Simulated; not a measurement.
Question: C (graphite, space group No. 194) is relaxed with LDA (plane waves, PAW). What lattice parameters of the conventional cell result?

Answer: a = 2.445 Å, c = 6.671 Å.

Question: Is it a metal or does it have a gap at this level?

Answer: No gap at this level.

Measured, for comparison: c (Å) 6.670 [0 K or low temperature; as given in Kristian Berland, Øyvind Borck, Per Hyldgaard, Computer Physics Communications (2010), arXiv:1007.3305] against 6.671. The calculation is for a static lattice.

Space group P6_3/mmc (graphite). The cell was relaxed with LDA under the symmetry of its start. A crystal of weakly bound layers computed without a dispersion correction: the cell and the soft elastic constants depend strongly on that.

Potentials: the later of the program's two PAW sets.
